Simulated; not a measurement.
# Al2H2 (triplet): correlated methods under varied settings at distance Al1–H3 = 1.397 Å

What do other methods and options give for Al2H2 (triplet) at this geometry, and how long do they take?

The runs use an electronic-structure code, Gaussian basis; the settings change from run to run.

17 further runs of the same task are left out: 15 that didn't finish, 2 set aside as unsound or not needed.

## Step 1: What is computed

The geometry derives from a PBE0/def2-TZVP stationary point (not a proven minimum). One bond is set to the value named and the two fragments are kept rigid.

4 atoms, charge 0, spin multiplicity 3.

Atoms are counted from 1 here; the program's logs count them from 0.

Bond lengths: Al1–Al2 2.545 Å, Al1–H3 1.397 Å, Al1–H4 1.589 Å. Angles: Al2–Al1–H3 116.8°, Al2–Al1–H4 116.8°, H3–Al1–H4 126.5°.

## Step 2: BCCD on UHF/6-31G

in.yaml

```yaml
crystal:
  periodic: [false, false, false]
  atoms:
    - {symbol: Al, position_ang: [0.000000, 0.003081, -1.202512]}
    - {symbol: Al, position_ang: [0.000000, 0.003081, 1.342588]}
    - {symbol: H, position_ang: [0.000000, 1.250372, -1.831697]}
    - {symbol: H, position_ang: [0.000000, -1.415319, -1.918012]}
basis:
  gaussian: {orbitals: 6-31G}
magnetization: {spin_polarized: true, initial_magnetization: 2}
correlation: {method: bccd, electrons: outside_noble_gas}
scf: {omitted_lower_state_checks: [cluster_reference]}
```

Run with:

```sh
$ dft run in.yaml --threads 1 --pin off --events-out ev --progress --plain --max-ram 2393MiB
```

Output, shortened:

```text
Functional definition: HF
  name "HF"
  cite "Fock, Z. Phys. 61, 126 (1930) doi:10.1007/BF01340294"
  parent pbe
[...]
340 factors; integrals over basis functions are off by at most 1.5e-4 eV
[...]
mean field -13193.78001301 eV, -484.8624724127 hartree, gradient 1.3e-6 eV, S^2 2.008913; 6 other end points of the search recorded, 0 dependent functions left out
10 core orbitals not correlated: weight in the atoms' cores, before any rotation towards them, 1.000 or more for the frozen orbitals, at most 0.000 for the correlated occupied ones
reference -13193.78001301 eV, -484.8624724127 hartree; 5, 3 occupied and 15, 17 virtual orbitals, 340 factors
second order -1.41287825 eV of doubles, -0.00000000 eV of singles
cycle   1  -1.82433489 eV  change   -4.1e-1 eV  update   7.1e-2
[...]
cycle  11  -2.09501837 eV  change    3.2e-6 eV  update   7.4e-6
Total energy: -13195.87503138 eV, -484.9394629179 hartree
Checks for a lower state left out: cluster_reference
```

Wall time 0.45 s (1 thread of Intel Xeon 6975P-C, shared host).

From the report: ⟨S²⟩ of the determinant 2.009 (pure triplet: 2.00); correlation -2.0950 eV; largest double amplitude 0.09.

## Step 3: CASSCF(4,6)/6-31G

Edit in.yaml of step 2 so:

```diff
@@ -9,4 +9,4 @@
   gaussian: {orbitals: 6-31G}
-magnetization: {spin_polarized: true, initial_magnetization: 2}
-correlation: {method: bccd, electrons: outside_noble_gas}
-scf: {omitted_lower_state_checks: [cluster_reference]}
+magnetization: {spin_polarized: false, initial_magnetization: 2}
+correlation: {active_space: {window: {electrons: 4, orbitals: 6}}}
+output: {forces: true}
```

Launched as before.

Output, shortened:

```text
Functional definition: HF
  name "HF"
  cite "Fock, Z. Phys. 61, 126 (1930) doi:10.1007/BF01340294"
  parent pbe
[...]
340 factors; integrals over basis functions are off by at most 1.5e-4 eV
[...]
mean field -13193.73857831 eV, -484.8609497157 hartree, gradient 2.6e-6 eV, S^2 2.000000; 6 other end points of the search recorded, 0 dependent functions left out
reference -13193.73857831 eV, -484.8609497157 hartree; 15, 13 occupied and 15, 17 virtual orbitals, 340 factors
state -13194.44534536 eV, -484.8869229256 hartree
the orbitals are reached from a further start. From the first start the search ends at -13194.25213030 eV, -484.8798224032 hartree
[...]
Total energy: -13194.44534536 eV, -484.8869229256 hartree
Atom 0 at     0.000000     0.003081    -1.202512 Å, force     0.000000    -3.446661     1.441623 eV/Å
Atom 1 at     0.000000     0.003081     1.342588 Å, force     0.000000    -0.021617     0.528662 eV/Å
Atom 2 at     0.000000     1.250372    -1.831697 Å, force     0.000000     3.653551    -1.881639 eV/Å
Atom 3 at     0.000000    -1.415319    -1.918012 Å, force    -0.000000    -0.185273    -0.088647 eV/Å
Dipole moment:    -0.000000     0.066443     0.288723 e Å
```

Run time: 0.63 s. Hardware: 1 thread of Intel Xeon 6975P-C, shared host.

From the report: 225 determinants; active occupations 1.94, 1.00, 0.99, 0.03, 0.02, 0.02.

## Step 4: BCCD/6-31G

Edit in.yaml of step 3 so:

```diff
@@ -10,3 +10,4 @@
 magnetization: {spin_polarized: false, initial_magnetization: 2}
-correlation: {active_space: {window: {electrons: 4, orbitals: 6}}}
+hamiltonian: {xc: {name: PBE}}
+correlation: {method: bccd, electrons: all, diis_vectors: 1}
 output: {forces: true}
```

Launched as before.

Output, shortened:

```text
Functional definition: PBE
  name "PBE"
  cite "Perdew, Burke & Ernzerhof, Phys. Rev. Lett. 77, 3865 (1996) doi:10.1103/PhysRevLett.77.3865"
  parent pbe
[...]
340 factors; integrals over basis functions are off by at most 1.5e-4 eV
[...]
mean field -13214.71421791 eV, -485.6317902533 hartree, gradient 6.4e-6 eV, S^2 2.000000; 6 other end points of the search recorded, 0 dependent functions left out
[...]
reference -13193.28714375 eV, -484.8443598017 hartree; 15, 13 occupied and 15, 17 virtual orbitals, 340 factors
second order -1.85875440 eV of doubles, -0.32977900 eV of singles
cycle   1  -2.56035346 eV  change   -3.8e-1 eV  update   6.7e-2
[...]
cycle  21  -2.75719822 eV  change    1.5e-7 eV  update   3.2e-7
[...]
Total energy: -13196.04434197 eV, -484.9456849674 hartree
Atom 0 at     0.000000     0.003081    -1.202512 Å, force    -0.000000    -3.363156     1.718728 eV/Å
Atom 1 at     0.000000     0.003081     1.342588 Å, force    -0.000000    -0.020260     0.384481 eV/Å
Atom 2 at     0.000000     1.250372    -1.831697 Å, force    -0.000000     3.842650    -1.922170 eV/Å
Atom 3 at     0.000000    -1.415319    -1.918012 Å, force     0.000000    -0.459234    -0.181039 eV/Å
Dipole moment:     0.000000     0.052786     0.261575 e Å
```

Run time: 5 s. Hardware: 1 thread of Intel Xeon 6975P-C, shared host.

From the report: correlation -2.7572 eV; largest double amplitude 0.09.

## Step 5: CCSD/6-31G

Edit in.yaml of step 4 so:

```diff
@@ -9,5 +9,4 @@
   gaussian: {orbitals: 6-31G}
-magnetization: {spin_polarized: false, initial_magnetization: 2}
-hamiltonian: {xc: {name: PBE}}
-correlation: {method: bccd, electrons: all, diis_vectors: 1}
-output: {forces: true}
+magnetization: {spin_polarized: true, initial_magnetization: 2}
+hamiltonian: {xc: {name: PBE0}}
+correlation: {method: ccsd, electrons: all}
```

The command is unchanged.

Output, shortened:

```text
Functional definition: PBE0
  name "PBE0"
  cite "Adamo & Barone, J. Chem. Phys. 110, 6158 (1999) doi:10.1063/1.478522"
  cite "Perdew, Burke & Ernzerhof, Phys. Rev. Lett. 77, 3865 (1996) doi:10.1103/PhysRevLett.77.3865"
  parent pbe
[...]
340 factors; integrals over basis functions are off by at most 1.5e-4 eV
[...]
mean field -13216.00271111 eV, -485.6791415050 hartree, gradient 7.1e-6 eV, S^2 2.003288; 3 other end points of the search recorded, 0 dependent functions left out
reference -13193.51711740 eV, -484.8528111775 hartree; 15, 13 occupied and 15, 17 virtual orbitals, 340 factors
second order -1.77735787 eV of doubles, -0.17260990 eV of singles
cycle   1  -2.31781973 eV  change   -3.7e-1 eV  update   6.6e-2
[...]
cycle   9  -2.52697108 eV  change    2.5e-5 eV  update   2.9e-5
Total energy: -13196.04408848 eV, -484.9456756516 hartree
```

Run time: 1.7 s. Hardware: 1 thread of Intel Xeon 6975P-C, shared host.

From the report: ⟨S²⟩ of the determinant 2.003 (pure triplet: 2.00); correlation -2.5270 eV; T1 0.011; largest double amplitude 0.09. The orbitals are Kohn-Sham ones, so correlation energy and T1 don't compare with those on Hartree-Fock orbitals.

## Step 6: CCSD on ROHF/def2-mTZVP

Edit in.yaml of step 5 so:

```diff
@@ -8,5 +8,4 @@
 basis:
-  gaussian: {orbitals: 6-31G}
-magnetization: {spin_polarized: true, initial_magnetization: 2}
-hamiltonian: {xc: {name: PBE0}}
+  gaussian: {orbitals: def2-mTZVP, fitting: {mean_field: def2-universal-jkfit}}
+magnetization: {spin_polarized: false, initial_magnetization: 2}
 correlation: {method: ccsd, electrons: all}
```

The command is unchanged.

Output, shortened:

```text
Functional definition: HF
  name "HF"
  cite "Fock, Z. Phys. 61, 126 (1930) doi:10.1007/BF01340294"
  parent pbe
[...]
292 factors; integrals over basis functions are off by at most 7.5e-1 eV
[...]
mean field -13195.28640879 eV, -484.9178314368 hartree, gradient 1.7e-6 eV, S^2 2.000000; 8 other end points of the search recorded, 0 dependent functions left out
[...]
determinant -13195.28640879 eV, -484.9178314368 hartree, with singles and doubles -13202.09542788 eV, -485.1680582727 hartree
determinant -13194.83239398 eV, -484.9011467000 hartree, with singles and doubles -13201.45559089 eV, -485.1445446971 hartree
determinant -13193.27750448 eV, -484.8440055650 hartree, with singles and doubles -13200.33762231 eV, -485.1034601097 hartree
determinant -13192.46857580 eV, -484.8142779842 hartree, with singles and doubles -13199.64635062 eV, -485.0780563435 hartree
reference -13195.28640879 eV, -484.9178314368 hartree; 15, 13 occupied and 35, 37 virtual orbitals, 292 factors
second order -5.97595007 eV of doubles, -0.03255998 eV of singles
cycle   1  -6.80827233 eV  change    7.5e-4 eV  update   1.2e-3
[...]
cycle   7  -6.80821199 eV  change   -8.5e-6 eV  update   9.5e-6
Total energy: -13202.09462078 eV, -485.1680286125 hartree
```

Run time: 5.5 s. Hardware: 1 thread of Intel Xeon 6975P-C, shared host.

From the report: correlation -6.8082 eV; T1 0.024; largest double amplitude 0.08.

## Step 7: All runs side by side

Where basis and cores are those of an earlier FCI/6-31G run (-13195.9443 eV), and the state is the same kind, the miss against it is given.

| level | correlated | functions | energy (eV) | from FCI (meV) | time |
| --- | --- | --- | --- | --- | --- |
| BCCD on UHF/6-31G | outside noble gas | 30 | -13195.8750 | 69.3 | 0.45 s |
| CASSCF(4,6)/6-31G |  | 30 | -13194.4453 | 1498.9 | 0.63 s |
| BCCD/6-31G (on PBE orbitals) | all | 30 | -13196.0443 |  | 5 s |
| CCSD/6-31G (on PBE0 orbitals) | all | 30 | -13196.0441 |  | 1.7 s |
| CCSD on ROHF/def2-mTZVP | all | 50 | -13202.0946 |  | 5.5 s |

## Step 8: What came out

| quantity | value |
| --- | --- |
| runs | 5 |
| quickest | BCCD on UHF/6-31G, 0.45 s |
| slowest | CCSD on ROHF/def2-mTZVP, 5.5 s |

What this shows: Total energies in different bases, with other cores or another treatment of relativity can't be set against each other. CCSD on ROHF/def2-mTZVP took 12 times as long as BCCD on UHF/6-31G; the jobs differ in more than the method. Hartree-Fock, CASSCF and CASCI lack dynamic correlation by design.
